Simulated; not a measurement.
# BH₂+ (triplet): one geometry, many settings at angle H2–B1–H3 = 86.2°

What do other methods and options give for BH₂+ (triplet) at this geometry, and how long do they take?

Computed with an electronic-structure code, Gaussian basis. Level: the settings change from run to run.

12 further runs of the same task are left out: 2 for a known fault of the program, 7 that didn't finish, 3 set aside as unsound or not needed.

### Step 1. What is computed

The geometry derives from a PBE0/def2-TZVP stationary point (not a proven minimum). One angle is set to the value named; bond lengths are kept.

3 atoms, charge 1, spin multiplicity 3.

Atoms are counted from 1 here; the program's logs count them from 0.

Bond lengths: B1–H2 1.291 Å, B1–H3 1.291 Å. Angles: H2–B1–H3 86.2°.

### Step 2. NEVPT2(4,5)/6-31++G**

Input file in.yaml:

```yaml
crystal:
  periodic: [false, false, false]
  atoms:
    - {symbol: B, position_ang: [0.000000, 0.000000, -0.148132]}
    - {symbol: H, position_ang: [0.000000, 0.882025, 0.794421]}
    - {symbol: H, position_ang: [0.000000, -0.882025, 0.794421]}
basis:
  gaussian: {orbitals: "6-31++G**"}
total_charge: 1
magnetization: {spin_polarized: false, initial_magnetization: 2}
correlation: {method: sc_nevpt2, electrons: valence, active_space: {window: {electrons: 4, orbitals: 5}, states: [{multiplicity: 3, weights: [1, 1]}, {multiplicity: 5, weights: [1]}]}}
scf: {lower_state_search: full}
```

The run is started by

```bash
$ dft run in.yaml --threads 1 --pin off --events-out ev --progress --plain --max-ram 2393MiB
```

The program printed, cut to the lines that bear on the results:

```text
Functional definition: HF
  name "HF"
  cite "Fock, Z. Phys. 61, 126 (1930) doi:10.1007/BF01340294"
  parent pbe
[...]
510 factors; integrals over basis functions are off by at most 2.0e-7 eV
[...]
mean field -689.09280355 eV, -25.3236934464 hartree, gradient 3.7e-6 eV, S^2 2.000000; 4 other end points of the search recorded, 0 dependent functions left out
reference -689.09280355 eV, -25.3236934464 hartree; 4, 2 occupied and 27, 29 virtual orbitals, 510 factors
state -689.57088645 eV, -25.3412626690 hartree
state -686.80058587 eV, -25.2394560005 hartree
state -689.57088645 eV, -25.3412626690 hartree; corrected -690.55517747 eV, -25.3774346967 hartree
state -686.80058587 eV, -25.2394560005 hartree; corrected -687.79996408 eV, -25.2761824722 hartree
state -682.61383047 eV, -25.0855955775 hartree
state -682.61383047 eV, -25.0855955775 hartree; corrected -683.01900407 eV, -25.1004854328 hartree
state -689.60498791 eV, -25.3425158747 hartree
state -686.78723308 eV, -25.2389652947 hartree
state -689.60498791 eV, -25.3425158747 hartree; corrected -690.51650798 eV, -25.3760136193 hartree
state -686.78723308 eV, -25.2389652947 hartree; corrected -687.77820269 eV, -25.2753827561 hartree
state -682.59025541 eV, -25.0847292102 hartree
state -682.59025541 eV, -25.0847292102 hartree; corrected -683.01507987 eV, -25.1003412208 hartree
state -689.57088645 eV, -25.3412626690 hartree; corrected -690.55517747 eV, -25.3774346967 hartree
state -686.80058587 eV, -25.2394560005 hartree; corrected -687.79996408 eV, -25.2761824722 hartree
state -682.61383047 eV, -25.0855955775 hartree; corrected -683.01900407 eV, -25.1004854328 hartree
[...]
Total energy: -687.12471520 eV, -25.2513675339 hartree
```

It took 0.6 s on 1 thread of Arm Neoverse V2, shared host.

From the report: 52 determinants; active occupations (of the averaged states) 1.64, 1.00, 0.68, 0.67, 0.01.

### Step 3. CCSDT(Q)/B on ROHF/6-31G

Input file in.yaml:

```yaml
crystal:
  periodic: [false, false, false]
  atoms:
    - {symbol: B, position_ang: [0.000000, 0.000000, -0.148132]}
    - {symbol: H, position_ang: [0.000000, 0.882025, 0.794421]}
    - {symbol: H, position_ang: [0.000000, -0.882025, 0.794421]}
basis:
  gaussian: {orbitals: 6-31G}
total_charge: 1
magnetization: {spin_polarized: false, initial_magnetization: 2}
correlation: {method: ccsdt_q_b, electrons: all, diis_vectors: 4}
```

Same command.

The program printed, cut to the lines that bear on the results:

```text
Functional definition: HF
  name "HF"
  cite "Fock, Z. Phys. 61, 126 (1930) doi:10.1007/BF01340294"
  parent pbe
[...]
290 factors; integrals over basis functions are off by at most 6.3e-8 eV
[...]
mean field -688.69052391 eV, -25.3089099424 hartree, gradient 2.5e-6 eV, S^2 2.000000; 1 other end points of the search recorded, 0 dependent functions left out
determinant -688.69052391 eV, -25.3089099424 hartree, with singles and doubles -689.96284839 eV, -25.3556670047 hartree
determinant -685.85517398 eV, -25.2047127543 hartree, with singles and doubles -687.11765314 eV, -25.2511080079 hartree
reference -688.69052391 eV, -25.3089099424 hartree; 4, 2 occupied and 9, 11 virtual orbitals, 290 factors
second order -0.80336308 eV of doubles, -0.07879446 eV of singles
cycle   1  -1.12561554 eV  change   -2.4e-1 eV  update   4.5e-2
[...]
cycle  12  -1.30376801 eV  change   -4.6e-7 eV  update   1.9e-7
perturbative correction -0.00010794 eV, -0.0000039665 hartree
Total energy: -689.99439986 eV, -25.3568264997 hartree
```

Run time: 1.1 s. Hardware: 1 thread of Arm Neoverse V2, shared host.

From the report: correlation -1.3039 eV; T1 0.021; largest double amplitude 0.10.

### Step 4. BCCD on ROHF/pcseg-2

Changes to in.yaml since step 3:

```diff
@@ -7,5 +7,6 @@
 basis:
-  gaussian: {orbitals: 6-31G}
+  gaussian: {orbitals: pcseg-2}
 total_charge: 1
 magnetization: {spin_polarized: false, initial_magnetization: 2}
-correlation: {method: ccsdt_q_b, electrons: all, diis_vectors: 4}
+correlation: {method: bccd, electrons: outside_noble_gas}
+output: {forces: true}
```

Same command.

The program printed, cut to the lines that bear on the results:

```text
Functional definition: HF
  name "HF"
  cite "Fock, Z. Phys. 61, 126 (1930) doi:10.1007/BF01340294"
  parent pbe
[...]
327 factors; integrals over basis functions are off by at most 1.5e-3 eV
[...]
mean field -689.25749416 eV, -25.3297457150 hartree, gradient 5.6e-6 eV, S^2 2.000000; 1 other end points of the search recorded, 0 dependent functions left out
determinant -689.25749416 eV, -25.3297457150 hartree, with singles and doubles -691.31444085 eV, -25.4053371113 hartree
determinant -686.37119706 eV, -25.2236762528 hartree, with singles and doubles -688.61832627 eV, -25.3062567281 hartree
1 core orbitals not correlated: weight in the atoms' cores, before any rotation towards them, 1.000 or more for the frozen orbitals, at most 0.000 for the correlated occupied ones
reference -689.25749416 eV, -25.3297457150 hartree; 3, 1 occupied and 54, 56 virtual orbitals, 327 factors
second order -1.48306565 eV of doubles, -0.09604402 eV of singles
cycle   1  -1.98663840 eV  change   -1.7e-1 eV  update   1.7e-2
[...]
cycle  10  -1.99743820 eV  change   -8.9e-8 eV  update   3.7e-7
[...]
Total energy: -691.25493237 eV, -25.4031502151 hartree
Atom 0 at     0.000000     0.000000    -0.148132 Å, force    -0.000000    -0.000000    -0.851825 eV/Å
Atom 1 at     0.000000     0.882025     0.794421 Å, force    -0.000000    -0.323000     0.425913 eV/Å
Atom 2 at     0.000000    -0.882025     0.794421 Å, force     0.000000     0.323000     0.425913 eV/Å
Dipole moment:     0.000000     0.000000     0.193065 e Å
```

Run time: 2.5 s. Hardware: 1 thread of Arm Neoverse V2, shared host.

From the report: correlation -1.9974 eV; largest double amplitude 0.08.

### Step 5. BCCD on UHF/STO-3G

Changes to in.yaml since step 4:

```diff
@@ -7,6 +7,6 @@
 basis:
-  gaussian: {orbitals: pcseg-2}
+  gaussian: {orbitals: STO-3G}
 total_charge: 1
-magnetization: {spin_polarized: false, initial_magnetization: 2}
+magnetization: {spin_polarized: true, initial_magnetization: 2}
+hamiltonian: {pseudopotentials: {relativity: none}}
 correlation: {method: bccd, electrons: outside_noble_gas}
-output: {forces: true}
```

The command is unchanged.

The program printed, cut to the lines that bear on the results:

```text
Functional definition: HF
  name "HF"
  cite "Fock, Z. Phys. 61, 126 (1930) doi:10.1007/BF01340294"
  parent pbe
[...]
85 factors; integrals over basis functions are off by at most 1.2e-5 eV
[...]
mean field -680.86619281 eV, -25.0213710780 hartree, gradient 9.5e-7 eV, S^2 2.012945; 1 other end points of the search recorded, 0 dependent functions left out
determinant -680.86619281 eV, -25.0213710780 hartree, with singles and doubles -681.77057390 eV, -25.0546064702 hartree
determinant -677.63855476 eV, -24.9027575674 hartree, with singles and doubles -678.59511902 eV, -24.9379106555 hartree
1 core orbitals not correlated: weight in the atoms' cores, before any rotation towards them, 1.000 or more for the frozen orbitals, at most 0.000 for the correlated occupied ones
reference -680.86619281 eV, -25.0213710780 hartree; 3, 1 occupied and 3, 5 virtual orbitals, 85 factors
second order -0.51121085 eV of doubles, -0.00000000 eV of singles
cycle   1  -0.90539134 eV  change   -1.0e-3 eV  update   6.5e-4
[...]
cycle   7  -0.90554197 eV  change    3.9e-7 eV  update   2.6e-7
Total energy: -681.77173478 eV, -25.0546491317 hartree
```

Run time: 0.18 s. Hardware: 1 thread of Arm Neoverse V2, shared host.

From the report: ⟨S²⟩ of the determinant 2.013 (pure triplet: 2.00); correlation -0.9055 eV; largest double amplitude 0.10.

### Step 6. CCSD/6-31++G**

Input file in.yaml:

```yaml
crystal:
  periodic: [false, false, false]
  atoms:
    - {symbol: B, position_ang: [0.000000, 0.000000, -0.148132]}
    - {symbol: H, position_ang: [0.000000, 0.882025, 0.794421]}
    - {symbol: H, position_ang: [0.000000, -0.882025, 0.794421]}
basis:
  gaussian: {orbitals: "6-31++G**"}
total_charge: 1
magnetization: {spin_polarized: false, initial_magnetization: 2}
hamiltonian: {xc: {name: r2SCAN}}
correlation: {method: ccsd, electrons: valence}
scf: {lower_state_search: off}
```

Same command.

The program printed, cut to the lines that bear on the results:

```text
Functional definition: r2SCAN
  name "r2SCAN"
  cite "Furness, Kaplan, Ning, Perdew & Sun, J. Phys. Chem. Lett. 11, 8208 (2020) doi:10.1021/acs.jpclett.0c02405"
  cite "Furness, Kaplan, Ning, Perdew & Sun, J. Phys. Chem. Lett. 11, 9248 (2020) doi:10.1021/acs.jpclett.0c03077"
  parent r2scan
[...]
277 factors; integrals over basis functions are off by at most 1.0e-3 eV
[...]
mean field -692.77661728 eV, -25.4590711040 hartree, gradient 1.4e-6 eV, S^2 2.000000; 0 other end points of the search recorded, 0 dependent functions left out
1 core orbitals not correlated: weight in the atoms' cores, before any rotation towards them, 1.000 or more for the frozen orbitals, at most 0.000 for the correlated occupied ones
reference -689.02499968 eV, -25.3212017003 hartree; 3, 1 occupied and 27, 29 virtual orbitals, 277 factors
second order -1.29311172 eV of doubles, -0.13378636 eV of singles
cycle   1  -1.68824877 eV  change   -2.6e-1 eV  update   4.0e-2
[...]
cycle   9  -1.81674343 eV  change   -4.5e-6 eV  update   2.6e-6
Total energy: -690.84174311 eV, -25.3879657900 hartree
Checks for a lower state left out: stability, starts, cluster_reference, orbital_swaps, neighbouring_geometries, increment
```

Run time: 0.7 s. Hardware: 1 thread of Arm Neoverse V2, shared host.

From the report: correlation -1.8167 eV; T1 0.023; largest double amplitude 0.07. The orbitals are Kohn-Sham ones, so correlation energy and T1 don't compare with those on Hartree-Fock orbitals.

### Step 7. CCSDT(Q)/B on UHF/cc-pVDZ

Input file in.yaml:

```yaml
crystal:
  periodic: [false, false, false]
  atoms:
    - {symbol: B, position_ang: [0.000000, 0.000000, -0.148132]}
    - {symbol: H, position_ang: [0.000000, 0.882025, 0.794421]}
    - {symbol: H, position_ang: [0.000000, -0.882025, 0.794421]}
basis:
  gaussian: {orbitals: cc-pVDZ}
total_charge: 1
magnetization: {spin_polarized: true, initial_magnetization: 2}
correlation: {method: ccsdt_q_b, electrons: outside_noble_gas}
```

The command is unchanged.

The program printed, cut to the lines that bear on the results:

```text
Functional definition: HF
  name "HF"
  cite "Fock, Z. Phys. 61, 126 (1930) doi:10.1007/BF01340294"
  parent pbe
[...]
427 factors; integrals over basis functions are off by at most 2.0e-7 eV
[...]
mean field -689.31538755 eV, -25.3318732579 hartree, gradient 2.5e-6 eV, S^2 2.015395; 1 other end points of the search recorded, 0 dependent functions left out
determinant -689.31538755 eV, -25.3318732579 hartree, with singles and doubles -690.94237914 eV, -25.3916640960 hartree
determinant -686.35415396 eV, -25.2230499306 hartree, with singles and doubles -688.18476592 eV, -25.2903236792 hartree
1 core orbitals not correlated: weight in the atoms' cores, before any rotation towards them, 1.000 or more for the frozen orbitals, at most 0.000 for the correlated occupied ones
reference -689.31538755 eV, -25.3318732579 hartree; 3, 1 occupied and 20, 22 virtual orbitals, 427 factors
second order -1.14694136 eV of doubles, -0.00000000 eV of singles
cycle   1  -1.44215839 eV  change   -3.0e-1 eV  update   4.7e-2
[...]
cycle  12  -1.65189450 eV  change    6.4e-8 eV  update   1.4e-7
perturbative correction -0.00023541 eV, -0.0000086511 hartree
Total energy: -690.96751746 eV, -25.3925879121 hartree
```

It took 1.1 s on 1 thread of Arm Neoverse V2, shared host.

From the report: ⟨S²⟩ of the determinant 2.015 (pure triplet: 2.00); correlation -1.6521 eV; T1 0.016; largest double amplitude 0.09.

### Step 8. All runs side by side

| level | correlated | functions | energy (eV) | time |
| --- | --- | --- | --- | --- |
| NEVPT2(4,5)/6-31++G** (mean of several states) | valence | 31 | -687.1247 | 0.6 s |
| CCSDT(Q)/B on ROHF/6-31G | all | 13 | -689.9944 | 1.1 s |
| BCCD on ROHF/pcseg-2 | outside noble gas | 58 | -691.2549 | 2.5 s |
| BCCD on UHF/STO-3G | outside noble gas | 7 | -681.7717 | 0.18 s |
| CCSD/6-31++G** (on r2SCAN orbitals) | valence | 31 | -690.8417 | 0.7 s |
| CCSDT(Q)/B on UHF/cc-pVDZ | outside noble gas | 24 | -690.9675 | 1.1 s |

### Step 9. Summary of results

| quantity | value |
| --- | --- |
| runs | 6 |
| quickest | BCCD on UHF/STO-3G, 0.18 s |
| slowest | BCCD on ROHF/pcseg-2, 2.5 s |

**Reading.** Total energies in different bases, with other cores or another treatment of relativity can't be set against each other. 
